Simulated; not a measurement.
# SiNH₃: single points with varied inputs

How do the results and run time of SiNH₃ respond when the settings are drawn wide?

The runs use an electronic-structure code, Gaussian basis; the settings change from run to run.

**1. The molecule**

An earlier PBE0-D4 in a triple-zeta def2 set relaxation fixed the geometry.

SMILES `N[SiH]`, 5 atoms, charge 0, spin multiplicity 1.

Atoms are counted from 1 here; the program's logs count them from 0.

Bond lengths: N1–Si2 1.707 Å, N1–H3 1.008 Å, N1–H4 1.008 Å, Si2–H5 1.532 Å. Angles: Si2–N1–H3 126.3°, Si2–N1–H4 121.7°, H3–N1–H4 112.1°, N1–Si2–H5 94.1°.

As a file:

```xyz
5

N    -0.3076   -0.4675    0.1014
Si    0.0744    1.1582    0.4551
H     0.1352   -1.0461   -0.5951
H    -1.0348   -0.9601    0.5966
H     1.1827    1.2418   -0.5994
```

**2. wB97X-V/def2-mTZVPP**

in.yaml reads:

```yaml
crystal:
  periodic: [false, false, false]
  atoms:
    - {symbol: N, position_ang: [-0.307646, -0.467463, 0.101425]}
    - {symbol: Si, position_ang: [0.074409, 1.158190, 0.455136]}
    - {symbol: H, position_ang: [0.135157, -1.046100, -0.595106]}
    - {symbol: H, position_ang: [-1.034760, -0.960114, 0.596575]}
    - {symbol: H, position_ang: [1.182739, 1.241786, -0.599431]}
basis:
  gaussian: {orbitals: def2-mTZVPP}
hamiltonian: {xc: {name: wB97X-V}}
output: {forces: true}
```

On the command line:

```bash
$ dft run in.yaml --threads 2 --pin off --events-out ev --progress --plain --max-ram 32768MiB --backend cpu
```

The program printed:

```text
Functional definition: wB97X-V
  name "wB97X-V"
  cite "Mardirossian & Head-Gordon, Phys. Chem. Chem. Phys. 16, 9904 (2014) doi:10.1039/C3CP54374A"
  cite "Becke, J. Chem. Phys. 107, 8554 (1997) doi:10.1063/1.475007"
  cite "Vydrov & Van Voorhis, J. Chem. Phys. 133, 244103 (2010) doi:10.1063/1.3521275"
  parameter omega = 0.3/bohr
  parameter cx = 0.167
  parameter cx1 = 0.603
  parameter cx2 = 1.194
  parameter css0 = 0.556
  parameter css1 = -0.257
  parameter cos0 = 1.219
  parameter cos1 = -1.850
  parameter b = 6.0
  parameter c = 0.01
  exchange = spin_sum(e_x_unif_sr(omega)*poly(b97_u_x, 1 - cx, cx1, cx2)) + cx*exact_x_sr(omega) + exact_x_lr(omega)
  correlation = spin_sum(e_c_pw_same_spin*poly(b97_u_same, css0, css1))
      + integral(e_c_pw_opposite_spin*poly(b97_u_opposite, cos0, cos1)) + vv10(b, c)
572 factors; their error is unknown
191 factors; integrals over basis functions are off by at most 4.7e-6 eV
mean field evaluation 1: about -9411.4239 eV, gradient 4.2e1 eV
mean field evaluation 2: about -9410.8642 eV, gradient 4.4e1 eV
mean field evaluation 4: about -9414.7319 eV, gradient 5.4e-1 eV
mean field evaluation 8: about -9414.7719 eV, gradient 7.8e-2 eV
mean field -9414.77191732 eV, -345.9864863998 hartree, gradient 7.2e-5 eV, S^2 0.000000; 0 other end points of the search recorded, 0 dependent functions left out
the calculation of the forces begins
reference -9414.77191592 eV, -345.9864863484 hartree; 12, 12 occupied and 54, 54 virtual orbitals, 572 factors
Total energy: -9414.77191592 eV, -345.9864863484 hartree
Atom 0 at    -0.307646    -0.467463     0.101425 Å, force    -0.031791    -0.077164    -0.003761 eV/Å
Atom 1 at     0.074409     1.158190     0.455136 Å, force     0.136955     0.161310    -0.062214 eV/Å
Atom 2 at     0.135157    -1.046100    -0.595106 Å, force     0.033727    -0.037087    -0.049599 eV/Å
Atom 3 at    -1.034760    -0.960114     0.596575 Å, force    -0.065846    -0.061172     0.037418 eV/Å
Atom 4 at     1.182739     1.241786    -0.599431 Å, force    -0.073044     0.014114     0.078156 eV/Å
Dipole moment:    -0.046961    -0.407406    -0.136838 e Å
```

Run time: 3.5 s. Hardware: 2 threads of AMD EPYC 7R13, shared host.

Largest force 0.221 eV/Å, dipole 2.08 D.

**3. revPBE0/aug-cc-pVDZ**

Options: atoms shaken by 0.08 Å, D3(BJ) dispersion.

in.yaml reads:

```yaml
crystal:
  periodic: [false, false, false]
  atoms:
    - {symbol: N, position_ang: [-0.115472, -0.440401, 0.135024]}
    - {symbol: Si, position_ang: [0.063850, 1.160311, 0.605025]}
    - {symbol: H, position_ang: [0.125561, -1.156805, -0.654483]}
    - {symbol: H, position_ang: [-0.935851, -0.993580, 0.711153]}
    - {symbol: H, position_ang: [1.173360, 1.174642, -0.556909]}
basis:
  gaussian: {orbitals: aug-cc-pVDZ}
hamiltonian: {xc: {name: revPBE0}, dispersion: d3bj}
```

The command is unchanged.

The program printed:

```text
Functional definition: revPBE0
  name "revPBE0"
  cite "Zhang & Yang, Phys. Rev. Lett. 80, 890 (1998) doi:10.1103/PhysRevLett.80.890"
  cite "Adamo & Barone, J. Chem. Phys. 110, 6158 (1999) doi:10.1063/1.478522"
  cite "Perdew, Burke & Ernzerhof, Phys. Rev. Lett. 77, 3865 (1996) doi:10.1103/PhysRevLett.77.3865"
  parameter a = 0.25
  parameter kappa = 1.245
  parameter beta = 0.06672455060314922
  exchange = (1 - a)*pbe_x(kappa = kappa, mu = beta*pi^2/3) + a*exact_x
  correlation = pbe_c(beta = beta)
770 factors; their error is unknown
mean field evaluation 1: about -9406.1832 eV, gradient 5.7e1 eV
mean field evaluation 2: about -9383.5024 eV, gradient 1.0e2 eV
mean field evaluation 4: about -9413.0345 eV, gradient 3.2e0 eV
mean field evaluation 8: about -9413.1145 eV, gradient 3.6e-2 eV
mean field -9413.11454149 eV, -345.9255789615 hartree, gradient 6.2e-5 eV, S^2 0.000000; 0 other end points of the search recorded, 0 dependent functions left out
reference -9413.11459919 eV, -345.9255810822 hartree; 12, 12 occupied and 65, 65 virtual orbitals, 770 factors
Total energy: -9413.27233770 eV, -345.9313778655 hartree
```

Wall time 0.91 s (2 threads of AMD EPYC 7R13, shared host).

**4. BHLYP/STO-3G**

This run has atoms shaken by 0.15 Å.

in.yaml reads:

```yaml
crystal:
  periodic: [false, false, false]
  atoms:
    - {symbol: N, position_ang: [-0.049075, -0.551037, 0.053751]}
    - {symbol: Si, position_ang: [0.252899, 1.384887, 0.526724]}
    - {symbol: H, position_ang: [0.223992, -0.833928, -0.596611]}
    - {symbol: H, position_ang: [-1.032284, -0.683680, 0.703555]}
    - {symbol: H, position_ang: [1.642368, 1.396756, -0.607524]}
basis:
  gaussian: {orbitals: STO-3G}
hamiltonian: {xc: {name: BHLYP}}
output: {forces: true}
```

The command is unchanged.

The program printed:

```text
Functional definition: BHLYP
  name "BHLYP"
  cite "Becke, J. Chem. Phys. 98, 1372 (1993) doi:10.1063/1.464304"
  cite "Becke, Phys. Rev. A 38, 3098 (1988) doi:10.1103/PhysRevA.38.3098"
  cite "Lee, Yang & Parr, Phys. Rev. B 37, 785 (1988) doi:10.1103/PhysRevB.37.785"
  parameter a = 0.5
  exchange = (1 - a)*b88_x + a*exact_x
  correlation = lyp_c
200 factors; integrals over basis functions are off by at most 3.2e-5 eV
mean field evaluation 1: about -9293.5965 eV, gradient 2.7e1 eV
mean field evaluation 2: about -9284.5545 eV, gradient 6.3e1 eV
mean field evaluation 4: about -9296.4304 eV, gradient 7.1e-1 eV
mean field evaluation 8: about -9296.4313 eV, gradient 6.7e-3 eV
mean field -9296.43130034 eV, -341.6375489401 hartree, gradient 2.3e-5 eV, S^2 0.000000; 0 other end points of the search recorded, 0 dependent functions left out
the calculation of the forces begins
reference -9296.43140255 eV, -341.6375526961 hartree; 12, 12 occupied and 5, 5 virtual orbitals, 200 factors
Total energy: -9296.43140255 eV, -341.6375526961 hartree
Atom 0 at    -0.049075    -0.551037     0.053751 Å, force   -14.846121    20.401474    35.116590 eV/Å
Atom 1 at     0.252899     1.384887     0.526724 Å, force     3.216416    -5.623646    -4.501635 eV/Å
Atom 2 at     0.223992    -0.833928    -0.596611 Å, force    10.398625   -13.719511   -28.694700 eV/Å
Atom 3 at    -1.032284    -0.683680     0.703555 Å, force     4.530714    -1.305484    -4.608972 eV/Å
Atom 4 at     1.642368     1.396756    -0.607524 Å, force    -3.299634     0.247168     2.688717 eV/Å
Dipole moment:    -0.254599     0.119934     0.065982 e Å
```

Run time: 0.35 s. Hardware: 2 threads of AMD EPYC 7R13, shared host.

Largest force 43.241 eV/Å, dipole 1.39 D.

**5. wB97M-V/def2-TZVPD**

This run has finite nuclei, the search for lower states set to full.

in.yaml reads:

```yaml
crystal:
  periodic: [false, false, false]
  atoms:
    - {symbol: N, position_ang: [-0.307646, -0.467463, 0.101425]}
    - {symbol: Si, position_ang: [0.074409, 1.158190, 0.455136]}
    - {symbol: H, position_ang: [0.135157, -1.046100, -0.595106]}
    - {symbol: H, position_ang: [-1.034760, -0.960114, 0.596575]}
    - {symbol: H, position_ang: [1.182739, 1.241786, -0.599431]}
basis:
  gaussian: {orbitals: def2-TZVPD, nuclear_model: gaussian}
hamiltonian: {xc: {name: wB97M-V}}
scf: {lower_state_search: full}
output: {forces: true}
```

The command is unchanged.

The program printed:

```text
Functional definition: wB97M-V
  name "wB97M-V"
  cite "Mardirossian & Head-Gordon, J. Chem. Phys. 144, 214110 (2016) doi:10.1063/1.4952647"
  cite "Becke, J. Chem. Phys. 107, 8554 (1997) doi:10.1063/1.475007"
  cite "Vydrov & Van Voorhis, J. Chem. Phys. 133, 244103 (2010) doi:10.1063/1.3521275"
  # Of w^i u^j: cxij and so on, Table III.
  parameter omega = 0.3/bohr
  parameter cx = 0.15
  parameter cx01 = 1.007
  parameter cx10 = 0.259
  parameter css00 = 0.443
  parameter css04 = -1.437
  parameter css10 = -4.535
  parameter css20 = -3.390
  parameter css43 = 4.278
  parameter cos00 = 1.000
  parameter cos10 = 1.358
  parameter cos20 = 2.924
  parameter cos21 = -8.812
  parameter cos60 = -1.390
  parameter cos61 = 9.142
  parameter b = 6.0
  parameter c = 0.01
  gx(w, u) = 1 - cx + cx01*u + cx10*w
  gss(w, u) = css00 + css04*u^4 + css10*w + css20*w^2 + css43*w^4*u^3
  gos(w, u) = cos00 + cos10*w + (cos20 + cos21*u)*w^2 + (cos60 + cos61*u)*w^6
  exchange = spin_sum(e_x_unif_sr(omega)*gx(b97_w, b97_u_x)) + cx*exact_x_sr(omega) + exact_x_lr(omega)
  correlation = spin_sum(e_c_pw_mod_same_spin*gss(b97_w, b97_u_same))
      + integral(e_c_pw_mod_opposite_spin*gos(b97_w_opposite, b97_u_opposite)) + vv10(b, c)
616 factors; their error is unknown
217 factors; integrals over basis functions are off by at most 1.7e-5 eV
mean field evaluation 1: about -9411.2935 eV, gradient 4.8e1 eV
mean field evaluation 2: about -9409.9413 eV, gradient 5.3e1 eV
mean field evaluation 4: about -9415.6310 eV, gradient 6.7e-1 eV
mean field evaluation 8: about -9415.6367 eV, gradient 2.2e-1 eV
mean field evaluation 16: about -9411.2992 eV, gradient 4.8e1 eV
mean field -9415.63672941 eV, -346.0182676581 hartree, gradient 5.5e-5 eV, S^2 0.000000; 0 other end points of the search recorded, 0 dependent functions left out
the calculation of the forces begins
reference -9415.63677335 eV, -346.0182692729 hartree; 12, 12 occupied and 95, 95 virtual orbitals, 616 factors
Total energy: -9415.63677335 eV, -346.0182692729 hartree
Atom 0 at    -0.307646    -0.467463     0.101425 Å, force    -0.012163    -0.049751    -0.010830 eV/Å
Atom 1 at     0.074409     1.158190     0.455136 Å, force     0.095151     0.077350    -0.058735 eV/Å
Atom 2 at     0.135157    -1.046100    -0.595106 Å, force    -0.005210    -0.000596     0.005183 eV/Å
Atom 3 at    -1.034760    -0.960114     0.596575 Å, force     0.001515    -0.014604    -0.008029 eV/Å
Atom 4 at     1.182739     1.241786    -0.599431 Å, force    -0.079293    -0.012400     0.072411 eV/Å
Dipole moment:    -0.080607    -0.375623    -0.089406 e Å
```

Wall time 4.1 s (2 threads of AMD EPYC 7R13, shared host).

Largest force 0.136 eV/Å, dipole 1.89 D.

**6. B97M-V/def2-TZVPP**

Options: multiplicity 3, atoms shaken by 0.08 Å.

in.yaml reads:

```yaml
crystal:
  periodic: [false, false, false]
  atoms:
    - {symbol: N, position_ang: [-0.286630, -0.564994, 0.089757]}
    - {symbol: Si, position_ang: [0.035602, 1.149198, 0.478910]}
    - {symbol: H, position_ang: [0.157312, -1.351498, -0.545238]}
    - {symbol: H, position_ang: [-1.071887, -1.173747, 0.769203]}
    - {symbol: H, position_ang: [1.287717, 1.209787, -0.519455]}
basis:
  gaussian: {orbitals: def2-TZVPP}
magnetization: {spin_polarized: true, initial_magnetization: 2}
hamiltonian: {xc: {name: B97M-V}}
output: {forces: true}
```

Same command.

The program printed:

```text
Functional definition: B97M-V
  name "B97M-V"
  cite "Mardirossian & Head-Gordon, J. Chem. Phys. 142, 074111 (2015) doi:10.1063/1.4907719"
  cite "Becke, J. Chem. Phys. 107, 8554 (1997) doi:10.1063/1.475007"
  cite "Vydrov & Van Voorhis, J. Chem. Phys. 133, 244103 (2010) doi:10.1063/1.3521275"
  # Of w^i u^j: cxij and so on, Table III.
  parameter cx00 = 1.000
  parameter cx01 = 1.308
  parameter cx02 = 1.901
  parameter cx10 = 0.416
  parameter cx11 = 3.070
  parameter css00 = 1.000
  parameter css02 = -1.855
  parameter css10 = -5.668
  parameter css32 = -20.497
  parameter css42 = -20.364
  parameter cos00 = 1.000
  parameter cos01 = 1.573
  parameter cos03 = -6.298
  parameter cos10 = 2.535
  parameter cos32 = -6.427
  parameter b = 6.0
  parameter c = 0.01
  gx(w, u) = cx00 + cx01*u + cx02*u^2 + (cx10 + cx11*u)*w
  gss(w, u) = css00 + css02*u^2 + css10*w + (css32*w^3 + css42*w^4)*u^2
  gos(w, u) = cos00 + cos01*u + cos03*u^3 + cos10*w + cos32*w^3*u^2
  exchange = spin_sum(e_x_unif_s*gx(b97_w, b97_u_x))
  correlation = spin_sum(e_c_pw_mod_same_spin*gss(b97_w, b97_u_same))
      + integral(e_c_pw_mod_opposite_spin*gos(b97_w_opposite, b97_u_opposite)) + vv10(b, c)
620 factors; their error is unknown
mean field evaluation 1: about -9403.2766 eV, gradient 4.3e1 eV
mean field evaluation 2: about -9352.4831 eV, gradient 8.7e1 eV
mean field evaluation 4: about -9410.8241 eV, gradient 5.9e0 eV
mean field evaluation 8: about -9411.0425 eV, gradient 5.7e-2 eV
mean field evaluation 16: about -9411.0277 eV, gradient 1.3e-4 eV
mean field -9411.02773476 eV, -345.8488902286 hartree, gradient 3.6e-5 eV, S^2 2.003714; 1 other end points of the search recorded, 0 dependent functions left out
the calculation of the forces begins
reference -9411.02778555 eV, -345.8488920953 hartree; 13, 11 occupied and 102, 104 virtual orbitals, 620 factors
Total energy: -9411.02778555 eV, -345.8488920953 hartree
Atom 0 at    -0.286630    -0.564994     0.089757 Å, force    -2.778927    -4.006151     1.928852 eV/Å
Atom 1 at     0.035602     1.149198     0.478910 Å, force     1.398204    -2.261377    -2.033862 eV/Å
Atom 2 at     0.157312    -1.351498    -0.545238 Å, force    -0.991178     2.926419     1.792232 eV/Å
Atom 3 at    -1.071887    -1.173747     0.769203 Å, force     3.131097     2.503663    -2.661223 eV/Å
Atom 4 at     1.287717     1.209787    -0.519455 Å, force    -0.759196     0.837446     0.974001 eV/Å
Dipole moment:    -0.104515    -0.222959     0.077126 e Å
```

It took 4.8 s on 2 threads of AMD EPYC 7R13, shared host; peak memory 0.25 GiB.

Largest force 5.243 eV/Å, dipole 1.24 D, ⟨S²⟩ 2.004.

(Part 1 of 2 ends here.)
